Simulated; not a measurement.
# AlBH2 (triplet): from Hartree-Fock to the top rungs at distance B1–H3 = 1.097 Å, 6-31G

Aim: climb from Hartree-Fock through coupled cluster and multireference methods for AlBH2 (triplet) at one geometry and basis, and see what each rung misses.

Program: an electronic-structure code, Gaussian basis. Level of theory: 6-31G, core rule «outside noble gas», up to 6 orbitals frozen. These are calculated values, not measurements.

The runs, in order: UHF; CCSD(T) on ROHF; CCSD(T) on UHF; BCCD(T) on ROHF; CISD; CCSDT(Q) on ROHF; CCSDT(Q) on UHF; CASSCF and MRCISD+Q, 4 electrons in 4 orbitals; CASSCF and NEVPT2, 4 electrons in 4 orbitals; CASSCF and MRCISD+Q, 8 electrons in 10 orbitals; CASSCF and NEVPT2, 8 electrons in 10 orbitals; Full CI.

16 further runs of the same task are left out: 1 for a mislabelled method, 12 that didn't finish, 3 set aside as unsound or not needed.

### 1 What is computed

The geometry derives from a PBE0/def2-TZVP stationary point (not a proven minimum). One bond is set to the value named and the two fragments are kept rigid.

4 atoms, charge 0, spin multiplicity 3.

Atoms are counted from 1 here; the program's logs count them from 0.

Bond lengths: B1–Al2 2.058 Å, B1–H3 1.097 Å, B1–H4 1.195 Å. Angles: Al2–B1–H3 115.6°, Al2–B1–H4 115.6°, H3–B1–H4 128.7°.

In the tables R marks a restricted open-shell determinant and U an unrestricted one; 'valence' is the active space of 8 electrons in 10 orbitals; 'pair' is the active space of 4 electrons in 4 orbitals; energies count from the table's Hartree-Fock row.

### 2 UHF

File in.yaml:

```yaml
crystal:
  periodic: [false, false, false]
  atoms:
    - {symbol: B, position_ang: [0.000000, 0.002242, 1.369962]}
    - {symbol: Al, position_ang: [0.000000, 0.002242, -0.688315]}
    - {symbol: H, position_ang: [0.000000, 0.991290, 1.844507]}
    - {symbol: H, position_ang: [0.000000, -1.075370, 1.887000]}
basis:
  gaussian: {orbitals: 6-31G}
magnetization: {spin_polarized: true, initial_magnetization: 2}
hamiltonian: {xc: hf}
output: {orbitals: {seedname: orbitals}}
```

The run is started by

```bash
$ dft run in.yaml --threads 1 --pin off --events-out ev --progress --plain --max-ram 2393MiB
```

Standard output:

```text
Functional definition: HF
  name "HF"
  cite "Fock, Z. Phys. 61, 126 (1930) doi:10.1007/BF01340294"
  parent pbe
  exchange = exact_x
  correlation = 0
328 factors; integrals over basis functions are off by at most 2.5e-4 eV
mean field evaluation 1: about -7281.5203 eV, gradient 9.6e0 eV
mean field evaluation 2: about -7281.5207 eV, gradient 9.6e0 eV
mean field evaluation 4: about -7282.6533 eV, gradient 1.4e0 eV
mean field evaluation 8: about -7282.7673 eV, gradient 2.2e-1 eV
mean field evaluation 16: about -7275.7286 eV, gradient 1.2e1 eV
mean field evaluation 32: about -7282.5159 eV, gradient 1.2e0 eV
mean field evaluation 64: about -7281.8577 eV, gradient 5.4e-1 eV
mean field -7282.77722687 eV, -267.6371266437 hartree, gradient 2.4e-5 eV, S^2 2.014265; 3 other end points of the search recorded, 0 dependent functions left out
reference -7282.77722687 eV, -267.6371266437 hartree; 11, 9 occupied and 15, 17 virtual orbitals, 328 factors
Total energy: -7282.77722687 eV, -267.6371266437 hartree
```

Wall time 0.3 s (1 thread of Arm Neoverse V1, shared host).

From the report: ⟨S²⟩ of the determinant 2.014 (pure triplet: 2.00).

### 3 CCSD(T) on ROHF

in.yaml, as its differences from that of step 2:

```diff
@@ -9,4 +9,4 @@
   gaussian: {orbitals: 6-31G}
-magnetization: {spin_polarized: true, initial_magnetization: 2}
-hamiltonian: {xc: hf}
-output: {orbitals: {seedname: orbitals}}
+magnetization: {spin_polarized: false, initial_magnetization: 2}
+correlation: {method: ccsd_t, electrons: outside_noble_gas}
+output: {forces: true}
```

The command is unchanged.

Standard output (excerpt; [...] marks lines left out):

```text
Functional definition: HF
  name "HF"
  cite "Fock, Z. Phys. 61, 126 (1930) doi:10.1007/BF01340294"
  parent pbe
[...]
328 factors; integrals over basis functions are off by at most 2.5e-4 eV
[...]
mean field -7282.70843582 eV, -267.6345986194 hartree, gradient 9.9e-6 eV, S^2 2.000000; 8 other end points of the search recorded, 0 dependent functions left out
[...]
determinant -7282.70843582 eV, -267.6345986194 hartree, with singles and doubles -7285.47133908 eV, -267.7361334414 hartree
determinant -7281.76002810 eV, -267.5997452783 hartree, with singles and doubles -7284.05003369 eV, -267.6839014317 hartree
determinant -7280.00440216 eV, -267.5352272152 hartree, with singles and doubles -7283.05857732 eV, -267.6474660822 hartree
6 core orbitals not correlated: weight in the atoms' cores, before any rotation towards them, 1.000 or more for the frozen orbitals, at most 0.000 for the correlated occupied ones
reference -7282.70843582 eV, -267.6345986194 hartree; 5, 3 occupied and 15, 17 virtual orbitals, 328 factors
second order -2.01620339 eV of doubles, -0.02820732 eV of singles
cycle   1  -2.76325695 eV  change   -3.5e-4 eV  update   9.2e-4
[...]
cycle   9  -2.76316797 eV  change   -4.7e-7 eV  update   3.7e-7
perturbative correction -0.08355859 eV, -0.0030707217 hartree
[...]
Total energy: -7285.55516238 eV, -267.7392138910 hartree
Atom 0 at     0.000000     0.002242     1.369962 Å, force     0.000000    -2.751392    -1.064345 eV/Å
Atom 1 at     0.000000     0.002242    -0.688315 Å, force     0.000000    -0.032878    -0.663217 eV/Å
Atom 2 at     0.000000     0.991290     1.844507 Å, force     0.000000     2.966118     1.569124 eV/Å
Atom 3 at     0.000000    -1.075370     1.887000 Å, force     0.000000    -0.181848     0.158438 eV/Å
Dipole moment:    -0.000000     0.016985    -0.362049 e Å
```

Wall time 1.1 s (1 thread of Arm Neoverse V1, shared host).

From the report: correlation -2.8467 eV; T1 0.053; largest double amplitude 0.12.

### 4 CCSD(T) on UHF

in.yaml, as its differences from that of step 3:

```diff
@@ -9,3 +9,3 @@
   gaussian: {orbitals: 6-31G}
-magnetization: {spin_polarized: false, initial_magnetization: 2}
+magnetization: {spin_polarized: true, initial_magnetization: 2}
 correlation: {method: ccsd_t, electrons: outside_noble_gas}
```

The command is unchanged.

Standard output (excerpt; [...] marks lines left out):

```text
Functional definition: HF
  name "HF"
  cite "Fock, Z. Phys. 61, 126 (1930) doi:10.1007/BF01340294"
  parent pbe
[...]
328 factors; integrals over basis functions are off by at most 2.5e-4 eV
[...]
mean field -7282.77722687 eV, -267.6371266437 hartree, gradient 2.0e-6 eV, S^2 2.014265; 10 other end points of the search recorded, 0 dependent functions left out
determinant -7282.77722687 eV, -267.6371266437 hartree, with singles and doubles -7285.47986451 eV, -267.7364467450 hartree
determinant -7281.78073135 eV, -267.6005061090 hartree, with singles and doubles -7284.05202479 eV, -267.6839746031 hartree
determinant -7280.40942351 eV, -267.5501114752 hartree, with singles and doubles -7283.02055809 eV, -267.6460689011 hartree
determinant -7279.34784075 eV, -267.5110990284 hartree, with singles and doubles -7282.51646292 eV, -267.6275437455 hartree
6 core orbitals not correlated: weight in the atoms' cores, before any rotation towards them, 1.000 or more for the frozen orbitals, at most 0.000 for the correlated occupied ones
reference -7282.77722687 eV, -267.6371266437 hartree; 5, 3 occupied and 15, 17 virtual orbitals, 328 factors
second order -2.01834495 eV of doubles, -0.00000000 eV of singles
cycle   1  -2.70288789 eV  change   -2.5e-4 eV  update   1.0e-3
[...]
cycle   9  -2.70322193 eV  change    5.8e-7 eV  update   3.2e-7
perturbative correction -0.07827407 eV, -0.0028765189 hartree
[...]
Total energy: -7285.55872286 eV, -267.7393447360 hartree
Atom 0 at     0.000000     0.002242     1.369962 Å, force    -0.000000    -2.751215    -1.053169 eV/Å
Atom 1 at     0.000000     0.002242    -0.688315 Å, force     0.000000    -0.032861    -0.671724 eV/Å
Atom 2 at     0.000000     0.991290     1.844507 Å, force    -0.000000     2.966546     1.567660 eV/Å
Atom 3 at     0.000000    -1.075370     1.887000 Å, force     0.000000    -0.182469     0.157234 eV/Å
Dipole moment:     0.000000     0.016994    -0.363525 e Å
```

Run time: 1.3 s. Hardware: 1 thread of Arm Neoverse V1, shared host.

From the report: ⟨S²⟩ of the determinant 2.014 (pure triplet: 2.00); correlation -2.7815 eV; T1 0.034; largest double amplitude 0.12.

### 5 BCCD(T) on ROHF

in.yaml, as its differences from that of step 4:

```diff
@@ -9,4 +9,3 @@
   gaussian: {orbitals: 6-31G}
-magnetization: {spin_polarized: true, initial_magnetization: 2}
-correlation: {method: ccsd_t, electrons: outside_noble_gas}
-output: {forces: true}
+magnetization: {spin_polarized: false, initial_magnetization: 2}
+correlation: {method: bccd_t, electrons: outside_noble_gas}
```

The command is unchanged.

Standard output (excerpt; [...] marks lines left out):

```text
Functional definition: HF
  name "HF"
  cite "Fock, Z. Phys. 61, 126 (1930) doi:10.1007/BF01340294"
  parent pbe
[...]
328 factors; integrals over basis functions are off by at most 2.5e-4 eV
[...]
mean field -7282.70843582 eV, -267.6345986194 hartree, gradient 9.9e-6 eV, S^2 2.000000; 8 other end points of the search recorded, 0 dependent functions left out
[...]
determinant -7282.70843582 eV, -267.6345986194 hartree, with singles and doubles -7285.47133908 eV, -267.7361334414 hartree
determinant -7281.76002810 eV, -267.5997452783 hartree, with singles and doubles -7284.05003369 eV, -267.6839014317 hartree
determinant -7280.00440216 eV, -267.5352272152 hartree, with singles and doubles -7283.05857732 eV, -267.6474660822 hartree
6 core orbitals not correlated: weight in the atoms' cores, before any rotation towards them, 1.000 or more for the frozen orbitals, at most 0.000 for the correlated occupied ones
reference -7282.70843582 eV, -267.6345986194 hartree; 5, 3 occupied and 15, 17 virtual orbitals, 328 factors
second order -2.01620339 eV of doubles, -0.02820732 eV of singles
cycle   1  -2.77990690 eV  change   -1.7e-2 eV  update   1.7e-2
[...]
cycle   9  -2.77118964 eV  change    3.2e-6 eV  update   8.8e-6
perturbative correction -0.08065187 eV, -0.0029639016 hartree
Total energy: -7285.56027733 eV, -267.7394018617 hartree
```

Run time: 0.96 s. Hardware: 1 thread of Arm Neoverse V1, shared host.

From the report: correlation -2.8518 eV; largest double amplitude 0.11.

### 6 CISD

in.yaml, as its differences from that of step 5:

```diff
@@ -10,2 +10,2 @@
 magnetization: {spin_polarized: false, initial_magnetization: 2}
-correlation: {method: bccd_t, electrons: outside_noble_gas}
+correlation: {active_space: {ras: {orbitals: [3, 2, 15], electrons: 8, max_holes: 2, max_particles: 2}, fixed_orbitals: true}}
```

Launched as before.

Standard output:

```text
Functional definition: HF
  name "HF"
  cite "Fock, Z. Phys. 61, 126 (1930) doi:10.1007/BF01340294"
  parent pbe
  exchange = exact_x
  correlation = 0
328 factors; integrals over basis functions are off by at most 2.5e-4 eV
mean field evaluation 1: about -7281.7122 eV, gradient 1.0e1 eV
mean field evaluation 2: about -7281.7122 eV, gradient 1.0e1 eV
mean field evaluation 4: about -7282.5590 eV, gradient 1.6e0 eV
mean field evaluation 8: about -7282.7060 eV, gradient 2.4e-1 eV
mean field evaluation 16: about -7281.7711 eV, gradient 1.4e-2 eV
mean field evaluation 32: about -7282.7075 eV, gradient 4.2e-1 eV
mean field -7282.70843582 eV, -267.6345986194 hartree, gradient 9.9e-6 eV, S^2 2.000000; 7 other end points of the search recorded, 0 dependent functions left out
reference -7282.70843582 eV, -267.6345986194 hartree; 11, 9 occupied and 15, 17 virtual orbitals, 328 factors
state -7285.32504695 eV, -267.7307573049 hartree
Total energy: -7285.32504695 eV, -267.7307573049 hartree
```

Run time: 0.57 s. Hardware: 1 thread of Arm Neoverse V1, shared host.

From the report: 10,172 determinants.

### 7 CCSDT(Q) on ROHF

in.yaml, as its differences from that of step 6:

```diff
@@ -10,2 +10,2 @@
 magnetization: {spin_polarized: false, initial_magnetization: 2}
-correlation: {active_space: {ras: {orbitals: [3, 2, 15], electrons: 8, max_holes: 2, max_particles: 2}, fixed_orbitals: true}}
+correlation: {method: ccsdt_q, electrons: outside_noble_gas}
```

Same command.

Standard output (excerpt; [...] marks lines left out):

```text
Functional definition: HF
  name "HF"
  cite "Fock, Z. Phys. 61, 126 (1930) doi:10.1007/BF01340294"
  parent pbe
[...]
560 factors; integrals over basis functions are off by at most 2.6e-7 eV
[...]
mean field -7282.70848378 eV, -267.6346003818 hartree, gradient 2.4e-6 eV, S^2 2.000000; 8 other end points of the search recorded, 0 dependent functions left out
[...]
determinant -7282.70848378 eV, -267.6346003818 hartree, with singles and doubles -7285.47138903 eV, -267.7361352769 hartree
determinant -7281.76007259 eV, -267.5997469133 hartree, with singles and doubles -7284.05008006 eV, -267.6839031358 hartree
determinant -7280.00445290 eV, -267.5352290799 hartree, with singles and doubles -7283.05898604 eV, -267.6474811023 hartree
6 core orbitals not correlated: weight in the atoms' cores, before any rotation towards them, 1.000 or more for the frozen orbitals, at most 0.000 for the correlated occupied ones
reference -7282.70848378 eV, -267.6346003818 hartree; 5, 3 occupied and 15, 17 virtual orbitals, 560 factors
second order -2.01622181 eV of doubles, -0.02820689 eV of singles
cycle   1  -2.44734329 eV  change   -4.0e-1 eV  update   7.7e-2
[...]
cycle  17  -2.87309587 eV  change    3.0e-7 eV  update   1.5e-7
perturbative correction -0.00431895 eV, -0.0001587184 hartree
Total energy: -7285.58589860 eV, -267.7403434261 hartree
```

Run time: 3.2 s. Hardware: 1 thread of Arm Neoverse V1, shared host.

From the report: correlation -2.8774 eV; T1 0.057; largest double amplitude 0.14.

### 8 CCSDT(Q) on UHF

in.yaml, as its differences from that of step 7:

```diff
@@ -9,3 +9,3 @@
   gaussian: {orbitals: 6-31G}
-magnetization: {spin_polarized: false, initial_magnetization: 2}
+magnetization: {spin_polarized: true, initial_magnetization: 2}
 correlation: {method: ccsdt_q, electrons: outside_noble_gas}
```

The command is unchanged.

Standard output (excerpt; [...] marks lines left out):

```text
Functional definition: HF
  name "HF"
  cite "Fock, Z. Phys. 61, 126 (1930) doi:10.1007/BF01340294"
  parent pbe
[...]
560 factors; integrals over basis functions are off by at most 2.6e-7 eV
[...]
mean field -7282.77727430 eV, -267.6371283868 hartree, gradient 2.4e-6 eV, S^2 2.014265; 8 other end points of the search recorded, 0 dependent functions left out
determinant -7282.77727430 eV, -267.6371283868 hartree, with singles and doubles -7285.47991428 eV, -267.7364485740 hartree
determinant -7281.78077576 eV, -267.6005077410 hartree, with singles and doubles -7284.05207156 eV, -267.6839763218 hartree
determinant -7280.40948633 eV, -267.5501137838 hartree, with singles and doubles -7283.02060177 eV, -267.6460705065 hartree
determinant -7279.34788119 eV, -267.5111005144 hartree, with singles and doubles -7282.51651607 eV, -267.6275456986 hartree
6 core orbitals not correlated: weight in the atoms' cores, before any rotation towards them, 1.000 or more for the frozen orbitals, at most 0.000 for the correlated occupied ones
reference -7282.77727430 eV, -267.6371283868 hartree; 5, 3 occupied and 15, 17 virtual orbitals, 560 factors
second order -2.01836449 eV of doubles, -0.00000000 eV of singles
cycle   1  -2.43334897 eV  change   -4.1e-1 eV  update   7.4e-2
[...]
cycle  16  -2.80501345 eV  change    6.5e-7 eV  update   3.3e-7
perturbative correction -0.00403557 eV, -0.0001483044 hartree
Total energy: -7285.58632332 eV, -267.7403590342 hartree
```

It took 3.1 s on 1 thread of Arm Neoverse V1, shared host.

From the report: ⟨S²⟩ of the determinant 2.014 (pure triplet: 2.00); correlation -2.8090 eV; T1 0.037; largest double amplitude 0.13.

### 9 CASSCF and MRCISD+Q, 4 electrons in 4 orbitals

in.yaml, as its differences from that of step 8:

```diff
@@ -9,3 +9,3 @@
   gaussian: {orbitals: 6-31G}
-magnetization: {spin_polarized: true, initial_magnetization: 2}
-correlation: {method: ccsdt_q, electrons: outside_noble_gas}
+magnetization: {spin_polarized: false, initial_magnetization: 2}
+correlation: {method: fic_mrcisd_q, electrons: outside_noble_gas, active_space: {window: {electrons: 4, orbitals: 4}}}
```

Launched as before.

Standard output (excerpt; [...] marks lines left out):

```text
Functional definition: HF
  name "HF"
  cite "Fock, Z. Phys. 61, 126 (1930) doi:10.1007/BF01340294"
  parent pbe
[...]
328 factors; integrals over basis functions are off by at most 2.5e-4 eV
[...]
mean field -7282.70843582 eV, -267.6345986194 hartree, gradient 9.9e-6 eV, S^2 2.000000; 7 other end points of the search recorded, 0 dependent functions left out
reference -7282.70843582 eV, -267.6345986194 hartree; 11, 9 occupied and 15, 17 virtual orbitals, 328 factors
state -7283.05180463 eV, -267.6472171904 hartree
contracted CI cycle   1: correlation 0.00000000 eV, 0.0000000000 hartree, residual 1.03e1 eV
contracted CI cycle   2: correlation -2.21209311 eV, -0.0812929222 hartree, residual 1.99e0 eV
contracted CI cycle   3: correlation -2.32165642 eV, -0.0853192999 hartree, residual 6.23e-1 eV
contracted CI cycle   4: correlation -2.33340239 eV, -0.0857509560 hartree, residual 1.88e-1 eV
[...]
contracted CI cycle   3: correlation -2.24982008 eV, -0.0826793629 hartree, residual 7.94e-1 eV
contracted CI cycle   4: correlation -2.27075761 eV, -0.0834488031 hartree, residual 3.03e-1 eV
contracted CI cycle   5: correlation -2.27372954 eV, -0.0835580195 hartree, residual 1.04e-1 eV
contracted CI cycle   6: correlation -2.27405799 eV, -0.0835700899 hartree, residual 3.00e-2 eV
contracted CI cycle   7: correlation -2.27408334 eV, -0.0835710214 hartree, residual 9.98e-3 eV
contracted CI cycle   8: correlation -2.27408630 eV, -0.0835711301 hartree, residual 3.35e-3 eV
contracted CI cycle   9: correlation -2.27408663 eV, -0.0835711423 hartree, residual 1.05e-3 eV
contracted CI cycle  10: correlation -2.27408667 eV, -0.0835711435 hartree, residual 3.58e-4 eV
state -7283.05159331 eV, -267.6472094245 hartree; corrected -7285.50801126 eV, -267.7374811191 hartree
state -7283.05180463 eV, -267.6472171904 hartree; corrected -7285.54364270 eV, -267.7387905504 hartree
Total energy: -7285.54364270 eV, -267.7387905504 hartree
```

Run time: 1.3 s. Hardware: 1 thread of Arm Neoverse V1, shared host.

From the report: 16 determinants; active occupations 1.96, 1.03, 0.97, 0.04.

### 10 CASSCF and NEVPT2, 4 electrons in 4 orbitals

in.yaml, as its differences from that of step 9:

```diff
@@ -10,2 +10,2 @@
 magnetization: {spin_polarized: false, initial_magnetization: 2}
-correlation: {method: fic_mrcisd_q, electrons: outside_noble_gas, active_space: {window: {electrons: 4, orbitals: 4}}}
+correlation: {method: sc_nevpt2, electrons: outside_noble_gas, active_space: {window: {electrons: 4, orbitals: 4}}}
```

Launched as before.

Standard output (excerpt; [...] marks lines left out):

```text
Functional definition: HF
  name "HF"
  cite "Fock, Z. Phys. 61, 126 (1930) doi:10.1007/BF01340294"
  parent pbe
[...]
328 factors; integrals over basis functions are off by at most 2.5e-4 eV
[...]
mean field -7282.70843582 eV, -267.6345986194 hartree, gradient 9.9e-6 eV, S^2 2.000000; 7 other end points of the search recorded, 0 dependent functions left out
reference -7282.70843582 eV, -267.6345986194 hartree; 11, 9 occupied and 15, 17 virtual orbitals, 328 factors
state -7283.05180463 eV, -267.6472171904 hartree
state -7283.05180463 eV, -267.6472171904 hartree; corrected -7284.90308545 eV, -267.7152505056 hartree
state -7283.05159331 eV, -267.6472094245 hartree
state -7283.05159331 eV, -267.6472094245 hartree; corrected -7284.81198763 eV, -267.7119027226 hartree
state -7283.05180463 eV, -267.6472171904 hartree; corrected -7284.90308545 eV, -267.7152505056 hartree
Total energy: -7284.90308545 eV, -267.7152505056 hartree
```

It took 0.69 s on 1 thread of Arm Neoverse V1, shared host.

From the report: 16 determinants; active occupations 1.96, 1.03, 0.97, 0.04.

### 11 CASSCF and MRCISD+Q, 8 electrons in 10 orbitals

in.yaml, as its differences from that of step 10:

```diff
@@ -10,2 +10,2 @@
 magnetization: {spin_polarized: false, initial_magnetization: 2}
-correlation: {method: sc_nevpt2, electrons: outside_noble_gas, active_space: {window: {electrons: 4, orbitals: 4}}}
+correlation: {method: fic_mrcisd_q, electrons: outside_noble_gas, active_space: {window: {electrons: 8, orbitals: 10}, shells: [{species: Al, l: s, shell: 3}, {species: Al, l: p, shell: 3}, {species: B, l: s, shell: 2}, {species: B, l: p, shell: 2}, {species: H, l: s, shell: 1}]}}
```

The command is unchanged.

Standard output (excerpt; [...] marks lines left out):

```text
Functional definition: HF
  name "HF"
  cite "Fock, Z. Phys. 61, 126 (1930) doi:10.1007/BF01340294"
  parent pbe
[...]
560 factors; integrals over basis functions are off by at most 2.6e-7 eV
[...]
mean field -7282.70848378 eV, -267.6346003818 hartree, gradient 2.4e-6 eV, S^2 2.000000; 7 other end points of the search recorded, 0 dependent functions left out
reference -7282.70848378 eV, -267.6346003818 hartree; 11, 9 occupied and 15, 17 virtual orbitals, 560 factors
state -7284.71449742 eV, -267.7083200233 hartree
contracted CI cycle   1: correlation 0.00000000 eV, 0.0000000000 hartree, residual 6.00e0 eV
contracted CI cycle   2: correlation -0.79691948 eV, -0.0292862508 hartree, residual 1.41e0 eV
contracted CI cycle   3: correlation -0.83611950 eV, -0.0307268247 hartree, residual 3.06e-1 eV
contracted CI cycle   4: correlation -0.83802692 eV, -0.0307969214 hartree, residual 7.26e-2 eV
contracted CI cycle   5: correlation -0.83812454 eV, -0.0308005086 hartree, residual 1.80e-2 eV
contracted CI cycle   6: correlation -0.83813049 eV, -0.0308007272 hartree, residual 4.68e-3 eV
contracted CI cycle   7: correlation -0.83813090 eV, -0.0308007423 hartree, residual 1.25e-3 eV
state -7284.71449742 eV, -267.7083200233 hartree; corrected -7285.57224254 eV, -267.7398415750 hartree
Total energy: -7285.57224254 eV, -267.7398415750 hartree
Checks for a lower state left out: starts, orbital_swaps
```

Run time: 6 s. Hardware: 1 thread of Arm Neoverse V1, shared host; peak memory 0.51 GiB.

From the report: 21,952 determinants; active occupations 1.98, 1.97, 1.93, 1.01, 0.98, 0.04, 0.03, 0.03, 0.02, 0.01.

(Part 1 of 2 ends here.)
